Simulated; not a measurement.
# AlH4+ (singlet): wB97M-V, B2PLYP, RKS PBE0 over a scan of the distance Al1–H5, cc-pVDZ, part 2 of 3

Gaussian basis; cc-pVDZ, all electrons in the functionals, frozen cores in the correlation of double hybrids and RPA. The steps go on from the part before.

### Step 12. wB97M-V, 5.249 Å

in.yaml reads:

```yaml
crystal:
  periodic: [false, false, false]
  atoms:
    - {symbol: Al, position_ang: [0.000000, 0.118981, -0.101886]}
    - {symbol: H, position_ang: [0.000000, -0.265812, 1.939164]}
    - {symbol: H, position_ang: [-0.000001, 0.503774, 1.939164]}
    - {symbol: H, position_ang: [-0.000002, 1.655916, -0.318037]}
    - {symbol: H, position_ang: [0.000007, -5.078867, -0.832903]}
basis:
  gaussian: {orbitals: cc-pVDZ}
total_charge: 1
magnetization: {spin_polarized: true, initial_magnetization: 0}
hamiltonian: {xc: {name: wB97M-V}}
output: {orbitals: {seedname: orbitals}}
```

Launch:

```console
$ dft run in.yaml --threads 1 --pin off --events-out ev --progress --plain --max-ram 2393MiB
```

Standard output, shortened:

```text
Functional definition: wB97M-V
  name "wB97M-V"
  cite "Mardirossian & Head-Gordon, J. Chem. Phys. 144, 214110 (2016) doi:10.1063/1.4952647"
  cite "Becke, J. Chem. Phys. 107, 8554 (1997) doi:10.1063/1.475007"
  cite "Vydrov & Van Voorhis, J. Chem. Phys. 133, 244103 (2010) doi:10.1063/1.3521275"
  # Of w^i u^j: cxij and so on, Table III.
[...]
  gx(w, u) = 1 - cx + cx01*u + cx10*w
[...]
350 factors; integrals over basis functions are off by at most 1.6e-3 eV
146 factors; integrals over basis functions are off by at most 1.1e-4 eV
[...]
mean field -6647.93185086 eV, -244.3069893889 hartree, gradient 1.5e-5 eV, S^2 1.002357; 3 other end points of the search recorded, 0 dependent functions left out
reference -6647.93190031 eV, -244.3069912062 hartree; 8, 8 occupied and 30, 30 virtual orbitals, 350 factors
Total energy: -6647.93190031 eV, -244.3069912062 hartree
```

It took 8 s on 1 thread of Arm Neoverse V2, shared host.

From the report: ⟨S²⟩ of the determinant 1.002 (pure singlet: 0.00). The determinant is far from a pure spin state, so its energy mixes those of several spin states (harmless only where they are near-degenerate, as at dissociation).

From 1.552 Å: +3.610 eV.

### Step 13. B2PLYP, 1.216 Å

in.yaml reads:

```yaml
crystal:
  periodic: [false, false, false]
  atoms:
    - {symbol: Al, position_ang: [0.000000, -0.010816, -0.120140]}
    - {symbol: H, position_ang: [0.000000, -0.395609, 1.920910]}
    - {symbol: H, position_ang: [0.000000, 0.373977, 1.920910]}
    - {symbol: H, position_ang: [-0.000002, 1.526119, -0.336291]}
    - {symbol: H, position_ang: [0.000001, -1.214965, -0.289490]}
basis:
  gaussian: {orbitals: cc-pVDZ}
total_charge: 1
hamiltonian: {xc: {name: B2PLYP}}
correlation: {electrons: outside_noble_gas}
```

Same command.

Standard output, shortened:

```text
Functional definition: B2PLYP
  name "B2PLYP"
  cite "Grimme, J. Chem. Phys. 124, 034108 (2006) doi:10.1063/1.2148954"
  cite "Becke, Phys. Rev. A 38, 3098 (1988) doi:10.1103/PhysRevA.38.3098"
  cite "Lee, Yang & Parr, Phys. Rev. B 37, 785 (1988) doi:10.1103/PhysRevB.37.785"
[...]
350 factors; integrals over basis functions are off by at most 1.6e-3 eV
[...]
mean field -6646.98333879 eV, -244.2721322134 hartree, gradient 4.1e-6 eV, S^2 0.000000; 0 other end points of the search recorded, 0 dependent functions left out
5 core orbitals not correlated: weight in the atoms' cores, before any rotation towards them, 1.000 or more for the frozen orbitals, at most 0.000 for the correlated occupied ones
reference -6646.98347214 eV, -244.2721371140 hartree; 3, 3 occupied and 30, 30 virtual orbitals, 350 factors
second order -2.66779001 eV of doubles, -0.00000000 eV of singles
Total energy: -6647.70377544 eV, -244.2986077721 hartree
```

It took 0.6 s on 1 thread of Arm Neoverse V2, shared host.

### Step 14. B2PLYP, 1.422 Å

in.yaml reads:

```yaml
crystal:
  periodic: [false, false, false]
  atoms:
    - {symbol: Al, position_ang: [0.000000, -0.004186, -0.119208]}
    - {symbol: H, position_ang: [0.000000, -0.388979, 1.921842]}
    - {symbol: H, position_ang: [0.000000, 0.380607, 1.921842]}
    - {symbol: H, position_ang: [-0.000002, 1.532749, -0.335359]}
    - {symbol: H, position_ang: [0.000002, -1.412328, -0.317247]}
basis:
  gaussian: {orbitals: cc-pVDZ}
total_charge: 1
hamiltonian: {xc: {name: B2PLYP}}
correlation: {electrons: outside_noble_gas}
```

Launched as before.

Standard output, shortened:

```text
Functional definition: B2PLYP
  name "B2PLYP"
  cite "Grimme, J. Chem. Phys. 124, 034108 (2006) doi:10.1063/1.2148954"
  cite "Becke, Phys. Rev. A 38, 3098 (1988) doi:10.1103/PhysRevA.38.3098"
  cite "Lee, Yang & Parr, Phys. Rev. B 37, 785 (1988) doi:10.1103/PhysRevB.37.785"
[...]
350 factors; integrals over basis functions are off by at most 1.6e-3 eV
[...]
mean field -6648.21060143 eV, -244.3172332835 hartree, gradient 3.7e-6 eV, S^2 0.000000; 0 other end points of the search recorded, 0 dependent functions left out
5 core orbitals not correlated: weight in the atoms' cores, before any rotation towards them, 1.000 or more for the frozen orbitals, at most 0.000 for the correlated occupied ones
reference -6648.21073649 eV, -244.3172382471 hartree; 3, 3 occupied and 30, 30 virtual orbitals, 350 factors
second order -2.67096046 eV of doubles, -0.00000000 eV of singles
Total energy: -6648.93189582 eV, -244.3437403635 hartree
```

Run time: 0.6 s. Hardware: 1 thread of Arm Neoverse V2, shared host.

### Step 15. B2PLYP, 1.552 Å

in.yaml reads:

```yaml
crystal:
  periodic: [false, false, false]
  atoms:
    - {symbol: Al, position_ang: [0.000000, 0.000000, -0.118619]}
    - {symbol: H, position_ang: [0.000000, -0.384792, 1.922431]}
    - {symbol: H, position_ang: [0.000000, 0.384794, 1.922430]}
    - {symbol: H, position_ang: [0.000000, 1.536935, -0.334772]}
    - {symbol: H, position_ang: [0.000000, -1.536935, -0.334770]}
basis:
  gaussian: {orbitals: cc-pVDZ}
total_charge: 1
hamiltonian: {xc: {name: B2PLYP}}
correlation: {electrons: outside_noble_gas}
```

Same command.

Standard output, shortened:

```text
Functional definition: B2PLYP
  name "B2PLYP"
  cite "Grimme, J. Chem. Phys. 124, 034108 (2006) doi:10.1063/1.2148954"
  cite "Becke, Phys. Rev. A 38, 3098 (1988) doi:10.1103/PhysRevA.38.3098"
  cite "Lee, Yang & Parr, Phys. Rev. B 37, 785 (1988) doi:10.1103/PhysRevB.37.785"
[...]
350 factors; integrals over basis functions are off by at most 1.6e-3 eV
[...]
mean field -6648.35877027 eV, -244.3226783881 hartree, gradient 1.4e-6 eV, S^2 0.000000; 0 other end points of the search recorded, 0 dependent functions left out
5 core orbitals not correlated: weight in the atoms' cores, before any rotation towards them, 1.000 or more for the frozen orbitals, at most 0.000 for the correlated occupied ones
reference -6648.35890597 eV, -244.3226833747 hartree; 3, 3 occupied and 30, 30 virtual orbitals, 350 factors
second order -2.68685586 eV of doubles, -0.00000000 eV of singles
Total energy: -6649.08435705 eV, -244.3493432103 hartree
```

It took 0.64 s on 1 thread of Arm Neoverse V2, shared host.

### Step 16. B2PLYP, 1.749 Å

in.yaml reads:

```yaml
crystal:
  periodic: [false, false, false]
  atoms:
    - {symbol: Al, position_ang: [0.000000, 0.006338, -0.117728]}
    - {symbol: H, position_ang: [0.000000, -0.378455, 1.923322]}
    - {symbol: H, position_ang: [0.000000, 0.391131, 1.923322]}
    - {symbol: H, position_ang: [-0.000002, 1.543273, -0.333879]}
    - {symbol: H, position_ang: [0.000002, -1.725617, -0.361307]}
basis:
  gaussian: {orbitals: cc-pVDZ}
total_charge: 1
hamiltonian: {xc: {name: B2PLYP}}
correlation: {electrons: outside_noble_gas}
```

The command is unchanged.

Standard output, shortened:

```text
Functional definition: B2PLYP
  name "B2PLYP"
  cite "Grimme, J. Chem. Phys. 124, 034108 (2006) doi:10.1063/1.2148954"
  cite "Becke, Phys. Rev. A 38, 3098 (1988) doi:10.1103/PhysRevA.38.3098"
  cite "Lee, Yang & Parr, Phys. Rev. B 37, 785 (1988) doi:10.1103/PhysRevB.37.785"
[...]
350 factors; integrals over basis functions are off by at most 1.6e-3 eV
[...]
mean field -6648.11152649 eV, -244.3135923468 hartree, gradient 7.4e-6 eV, S^2 0.000000; 0 other end points of the search recorded, 0 dependent functions left out
5 core orbitals not correlated: weight in the atoms' cores, before any rotation towards them, 1.000 or more for the frozen orbitals, at most 0.000 for the correlated occupied ones
reference -6648.11166345 eV, -244.3135973797 hartree; 3, 3 occupied and 30, 30 virtual orbitals, 350 factors
second order -2.73340692 eV of doubles, -0.00000000 eV of singles
Total energy: -6648.84968331 eV, -244.3407191096 hartree
```

Run time: 0.63 s. Hardware: 1 thread of Arm Neoverse V2, shared host.

From 1.552 Å: +0.235 eV.

### Step 17. B2PLYP, 1.882 Å

in.yaml reads:

```yaml
crystal:
  periodic: [false, false, false]
  atoms:
    - {symbol: Al, position_ang: [0.000000, 0.010619, -0.117126]}
    - {symbol: H, position_ang: [0.000000, -0.374174, 1.923924]}
    - {symbol: H, position_ang: [0.000000, 0.395412, 1.923924]}
    - {symbol: H, position_ang: [-0.000002, 1.547554, -0.333277]}
    - {symbol: H, position_ang: [0.000002, -1.853041, -0.379228]}
basis:
  gaussian: {orbitals: cc-pVDZ}
total_charge: 1
hamiltonian: {xc: {name: B2PLYP}}
correlation: {electrons: outside_noble_gas}
```

Same command.

Standard output, shortened:

```text
Functional definition: B2PLYP
  name "B2PLYP"
  cite "Grimme, J. Chem. Phys. 124, 034108 (2006) doi:10.1063/1.2148954"
  cite "Becke, Phys. Rev. A 38, 3098 (1988) doi:10.1103/PhysRevA.38.3098"
  cite "Lee, Yang & Parr, Phys. Rev. B 37, 785 (1988) doi:10.1103/PhysRevB.37.785"
[...]
350 factors; integrals over basis functions are off by at most 1.6e-3 eV
[...]
mean field -6647.76914895 eV, -244.3010102041 hartree, gradient 1.8e-6 eV, S^2 0.000000; 0 other end points of the search recorded, 0 dependent functions left out
5 core orbitals not correlated: weight in the atoms' cores, before any rotation towards them, 1.000 or more for the frozen orbitals, at most 0.000 for the correlated occupied ones
reference -6647.76928767 eV, -244.3010153020 hartree; 3, 3 occupied and 30, 30 virtual orbitals, 350 factors
second order -2.78079315 eV of doubles, -0.00000000 eV of singles
Total energy: -6648.52010182 eV, -244.3286072131 hartree
```

Wall time 0.63 s (1 thread of Arm Neoverse V2, shared host).

From 1.552 Å: +0.564 eV.

### Step 18. B2PLYP, 2.132 Å

in.yaml reads:

```yaml
crystal:
  periodic: [false, false, false]
  atoms:
    - {symbol: Al, position_ang: [0.000000, 0.018665, -0.115994]}
    - {symbol: H, position_ang: [0.000000, -0.366128, 1.925056]}
    - {symbol: H, position_ang: [-0.000001, 0.403458, 1.925056]}
    - {symbol: H, position_ang: [-0.000002, 1.555600, -0.332145]}
    - {symbol: H, position_ang: [0.000003, -2.092559, -0.412913]}
basis:
  gaussian: {orbitals: cc-pVDZ}
total_charge: 1
magnetization: {spin_polarized: true, initial_magnetization: 0}
hamiltonian: {xc: {name: B2PLYP}}
correlation: {electrons: outside_noble_gas}
```

The command is unchanged.

Standard output, shortened:

```text
Functional definition: B2PLYP
  name "B2PLYP"
  cite "Grimme, J. Chem. Phys. 124, 034108 (2006) doi:10.1063/1.2148954"
  cite "Becke, Phys. Rev. A 38, 3098 (1988) doi:10.1103/PhysRevA.38.3098"
  cite "Lee, Yang & Parr, Phys. Rev. B 37, 785 (1988) doi:10.1103/PhysRevB.37.785"
[...]
350 factors; integrals over basis functions are off by at most 1.6e-3 eV
[...]
mean field -6646.97285228 eV, -244.2717468414 hartree, gradient 2.5e-6 eV, S^2 0.000000; 2 other end points of the search recorded, 0 dependent functions left out
5 core orbitals not correlated: weight in the atoms' cores, before any rotation towards them, 1.000 or more for the frozen orbitals, at most 0.000 for the correlated occupied ones
reference -6646.97299240 eV, -244.2717519904 hartree; 3, 3 occupied and 30, 30 virtual orbitals, 350 factors
second order -2.90667563 eV of doubles, -0.00000000 eV of singles
Total energy: -6647.75779482 eV, -244.3005929474 hartree
```

Wall time 1 s (1 thread of Arm Neoverse V2, shared host).

From the report: ⟨S²⟩ of the determinant 0.000 (pure singlet: 0.00).

From 1.552 Å: +1.327 eV.

### Step 19. B2PLYP, 2.478 Å

in.yaml reads:

```yaml
crystal:
  periodic: [false, false, false]
  atoms:
    - {symbol: Al, position_ang: [0.000000, 0.029800, -0.114428]}
    - {symbol: H, position_ang: [0.000000, -0.354993, 1.926622]}
    - {symbol: H, position_ang: [-0.000001, 0.414593, 1.926622]}
    - {symbol: H, position_ang: [-0.000002, 1.566735, -0.330579]}
    - {symbol: H, position_ang: [0.000003, -2.424051, -0.459534]}
basis:
  gaussian: {orbitals: cc-pVDZ}
total_charge: 1
magnetization: {spin_polarized: true, initial_magnetization: 0}
hamiltonian: {xc: {name: B2PLYP}}
correlation: {electrons: outside_noble_gas}
```

Launched as before.

Standard output, shortened:

```text
Functional definition: B2PLYP
  name "B2PLYP"
  cite "Grimme, J. Chem. Phys. 124, 034108 (2006) doi:10.1063/1.2148954"
  cite "Becke, Phys. Rev. A 38, 3098 (1988) doi:10.1103/PhysRevA.38.3098"
  cite "Lee, Yang & Parr, Phys. Rev. B 37, 785 (1988) doi:10.1103/PhysRevB.37.785"
[...]
350 factors; integrals over basis functions are off by at most 1.6e-3 eV
[...]
mean field -6645.96557869 eV, -244.2347302196 hartree, gradient 3.9e-6 eV, S^2 0.379882; 2 other end points of the search recorded, 0 dependent functions left out
5 core orbitals not correlated: weight in the atoms' cores, before any rotation towards them, 1.000 or more for the frozen orbitals, at most 0.000 for the correlated occupied ones
reference -6645.96572148 eV, -244.2347354672 hartree; 3, 3 occupied and 30, 30 virtual orbitals, 350 factors
second order -2.50352298 eV of doubles, -0.00000000 eV of singles
Total energy: -6646.64167269 eV, -244.2595762157 hartree
```

Run time: 1.7 s. Hardware: 1 thread of Arm Neoverse V2, shared host.

From the report: ⟨S²⟩ of the determinant 0.380 (pure singlet: 0.00).

From 1.552 Å: +2.443 eV.

### Step 20. B2PLYP, 2.819 Å

in.yaml reads:

```yaml
crystal:
  periodic: [false, false, false]
  atoms:
    - {symbol: Al, position_ang: [0.000000, 0.040775, -0.112885]}
    - {symbol: H, position_ang: [0.000000, -0.344018, 1.928165]}
    - {symbol: H, position_ang: [-0.000001, 0.425568, 1.928165]}
    - {symbol: H, position_ang: [-0.000002, 1.577710, -0.329036]}
    - {symbol: H, position_ang: [0.000003, -2.750754, -0.505481]}
basis:
  gaussian: {orbitals: cc-pVDZ}
total_charge: 1
magnetization: {spin_polarized: true, initial_magnetization: 0}
hamiltonian: {xc: {name: B2PLYP}}
correlation: {electrons: outside_noble_gas}
```

Launched as before.

Standard output, shortened:

```text
Functional definition: B2PLYP
  name "B2PLYP"
  cite "Grimme, J. Chem. Phys. 124, 034108 (2006) doi:10.1063/1.2148954"
  cite "Becke, Phys. Rev. A 38, 3098 (1988) doi:10.1103/PhysRevA.38.3098"
  cite "Lee, Yang & Parr, Phys. Rev. B 37, 785 (1988) doi:10.1103/PhysRevB.37.785"
[...]
350 factors; integrals over basis functions are off by at most 1.6e-3 eV
[...]
mean field -6645.48151377 eV, -244.2169411619 hartree, gradient 1.8e-6 eV, S^2 0.735176; 3 other end points of the search recorded, 0 dependent functions left out
5 core orbitals not correlated: weight in the atoms' cores, before any rotation towards them, 1.000 or more for the frozen orbitals, at most 0.000 for the correlated occupied ones
reference -6645.48165913 eV, -244.2169465039 hartree; 3, 3 occupied and 30, 30 virtual orbitals, 350 factors
second order -2.14328572 eV of doubles, -0.00000000 eV of singles
Total energy: -6646.06034628 eV, -244.2382128642 hartree
```

Wall time 2 s (1 thread of Arm Neoverse V2, shared host).

From the report: ⟨S²⟩ of the determinant 0.735 (pure singlet: 0.00). The determinant is far from a pure spin state, so its energy mixes those of several spin states (harmless only where they are near-degenerate, as at dissociation).

From 1.552 Å: +3.024 eV.

### Step 21. B2PLYP, 3.476 Å

in.yaml reads:

```yaml
crystal:
  periodic: [false, false, false]
  atoms:
    - {symbol: Al, position_ang: [0.000000, 0.061919, -0.109911]}
    - {symbol: H, position_ang: [0.000000, -0.322874, 1.931139]}
    - {symbol: H, position_ang: [-0.000001, 0.446712, 1.931139]}
    - {symbol: H, position_ang: [-0.000002, 1.598854, -0.326062]}
    - {symbol: H, position_ang: [0.000004, -3.380206, -0.594006]}
basis:
  gaussian: {orbitals: cc-pVDZ}
total_charge: 1
magnetization: {spin_polarized: true, initial_magnetization: 0}
hamiltonian: {xc: {name: B2PLYP}}
correlation: {electrons: outside_noble_gas}
```

Same command.

Standard output, shortened:

```text
Functional definition: B2PLYP
  name "B2PLYP"
  cite "Grimme, J. Chem. Phys. 124, 034108 (2006) doi:10.1063/1.2148954"
  cite "Becke, Phys. Rev. A 38, 3098 (1988) doi:10.1103/PhysRevA.38.3098"
  cite "Lee, Yang & Parr, Phys. Rev. B 37, 785 (1988) doi:10.1103/PhysRevB.37.785"
[...]
350 factors; integrals over basis functions are off by at most 1.6e-3 eV
[...]
mean field -6645.18368160 eV, -244.2059960314 hartree, gradient 3.4e-6 eV, S^2 0.954449; 4 other end points of the search recorded, 0 dependent functions left out
5 core orbitals not correlated: weight in the atoms' cores, before any rotation towards them, 1.000 or more for the frozen orbitals, at most 0.000 for the correlated occupied ones
reference -6645.18383592 eV, -244.2060017026 hartree; 3, 3 occupied and 30, 30 virtual orbitals, 350 factors
second order -1.99472399 eV of doubles, -0.00000000 eV of singles
Total energy: -6645.72241139 eV, -244.2257939863 hartree
```

It took 2.1 s on 1 thread of Arm Neoverse V2, shared host.

From the report: ⟨S²⟩ of the determinant 0.954 (pure singlet: 0.00). The determinant is far from a pure spin state, so its energy mixes those of several spin states (harmless only where they are near-degenerate, as at dissociation).

From 1.552 Å: +3.362 eV.

### Step 22. B2PLYP, 4.181 Å

in.yaml reads:

```yaml
crystal:
  periodic: [false, false, false]
  atoms:
    - {symbol: Al, position_ang: [0.000000, 0.084609, -0.106720]}
    - {symbol: H, position_ang: [0.000000, -0.300184, 1.934330]}
    - {symbol: H, position_ang: [-0.000001, 0.469402, 1.934330]}
    - {symbol: H, position_ang: [-0.000002, 1.621544, -0.322871]}
    - {symbol: H, position_ang: [0.000005, -4.055647, -0.688999]}
basis:
  gaussian: {orbitals: cc-pVDZ}
total_charge: 1
magnetization: {spin_polarized: true, initial_magnetization: 0}
hamiltonian: {xc: {name: B2PLYP}}
correlation: {electrons: outside_noble_gas}
```

The command is unchanged.

Standard output, shortened:

```text
Functional definition: B2PLYP
  name "B2PLYP"
  cite "Grimme, J. Chem. Phys. 124, 034108 (2006) doi:10.1063/1.2148954"
  cite "Becke, Phys. Rev. A 38, 3098 (1988) doi:10.1103/PhysRevA.38.3098"
  cite "Lee, Yang & Parr, Phys. Rev. B 37, 785 (1988) doi:10.1103/PhysRevB.37.785"
[...]
350 factors; integrals over basis functions are off by at most 1.6e-3 eV
[...]
mean field -6645.11287130 eV, -244.2033938009 hartree, gradient 3.4e-6 eV, S^2 0.998613; 3 other end points of the search recorded, 0 dependent functions left out
5 core orbitals not correlated: weight in the atoms' cores, before any rotation towards them, 1.000 or more for the frozen orbitals, at most 0.000 for the correlated occupied ones
reference -6645.11303980 eV, -244.2033999932 hartree; 3, 3 occupied and 30, 30 virtual orbitals, 350 factors
second order -1.97245845 eV of doubles, -0.00000000 eV of singles
Total energy: -6645.64560358 eV, -244.2229713512 hartree
```

Wall time 2.1 s (1 thread of Arm Neoverse V2, shared host).

From the report: ⟨S²⟩ of the determinant 0.999 (pure singlet: 0.00). The determinant is far from a pure spin state, so its energy mixes those of several spin states (harmless only where they are near-degenerate, as at dissociation).

From 1.552 Å: +3.439 eV.

### Step 23. B2PLYP, 5.249 Å

in.yaml reads:

```yaml
crystal:
  periodic: [false, false, false]
  atoms:
    - {symbol: Al, position_ang: [0.000000, 0.118981, -0.101886]}
    - {symbol: H, position_ang: [0.000000, -0.265812, 1.939164]}
    - {symbol: H, position_ang: [-0.000001, 0.503774, 1.939164]}
    - {symbol: H, position_ang: [-0.000002, 1.655916, -0.318037]}
    - {symbol: H, position_ang: [0.000007, -5.078867, -0.832903]}
basis:
  gaussian: {orbitals: cc-pVDZ}
total_charge: 1
magnetization: {spin_polarized: true, initial_magnetization: 0}
hamiltonian: {xc: {name: B2PLYP}}
correlation: {electrons: outside_noble_gas}
```

The command is unchanged.

Standard output, shortened:

```text
Functional definition: B2PLYP
  name "B2PLYP"
  cite "Grimme, J. Chem. Phys. 124, 034108 (2006) doi:10.1063/1.2148954"
  cite "Becke, Phys. Rev. A 38, 3098 (1988) doi:10.1103/PhysRevA.38.3098"
  cite "Lee, Yang & Parr, Phys. Rev. B 37, 785 (1988) doi:10.1103/PhysRevB.37.785"
[...]
350 factors; integrals over basis functions are off by at most 1.6e-3 eV
[...]
mean field -6645.09114883 eV, -244.2025955148 hartree, gradient 2.8e-6 eV, S^2 1.007105; 3 other end points of the search recorded, 0 dependent functions left out
5 core orbitals not correlated: weight in the atoms' cores, before any rotation towards them, 1.000 or more for the frozen orbitals, at most 0.000 for the correlated occupied ones
reference -6645.09133158 eV, -244.2026022308 hartree; 3, 3 occupied and 30, 30 virtual orbitals, 350 factors
second order -1.96786940 eV of doubles, -0.00000000 eV of singles
Total energy: -6645.62265632 eV, -244.2221280548 hartree
```

Wall time 2.3 s (1 thread of Arm Neoverse V2, shared host).

From the report: ⟨S²⟩ of the determinant 1.007 (pure singlet: 0.00). The determinant is far from a pure spin state, so its energy mixes those of several spin states (harmless only where they are near-degenerate, as at dissociation).

From 1.552 Å: +3.462 eV.

### Step 24. RKS PBE0, 2.132 Å

in.yaml reads:

```yaml
crystal:
  periodic: [false, false, false]
  atoms:
    - {symbol: Al, position_ang: [0.000000, 0.018665, -0.115994]}
    - {symbol: H, position_ang: [0.000000, -0.366128, 1.925056]}
    - {symbol: H, position_ang: [-0.000001, 0.403458, 1.925056]}
    - {symbol: H, position_ang: [-0.000002, 1.555600, -0.332145]}
    - {symbol: H, position_ang: [0.000003, -2.092559, -0.412913]}
basis:
  gaussian: {orbitals: cc-pVDZ}
total_charge: 1
hamiltonian: {xc: {name: PBE0}}
```

The command is unchanged.

Standard output, shortened:

```text
Functional definition: PBE0
  name "PBE0"
  cite "Adamo & Barone, J. Chem. Phys. 110, 6158 (1999) doi:10.1063/1.478522"
  cite "Perdew, Burke & Ernzerhof, Phys. Rev. Lett. 77, 3865 (1996) doi:10.1103/PhysRevLett.77.3865"
  parent pbe
[...]
350 factors; integrals over basis functions are off by at most 1.6e-3 eV
[...]
mean field -6647.92914700 eV, -244.3068900240 hartree, gradient 2.6e-5 eV, S^2 0.000000; 0 other end points of the search recorded, 0 dependent functions left out
reference -6647.92917487 eV, -244.3068910484 hartree; 8, 8 occupied and 30, 30 virtual orbitals, 350 factors
Total energy: -6647.92917487 eV, -244.3068910484 hartree
```

Run time: 0.42 s. Hardware: 1 thread of Arm Neoverse V2, shared host.

[end of part 2 of 3]
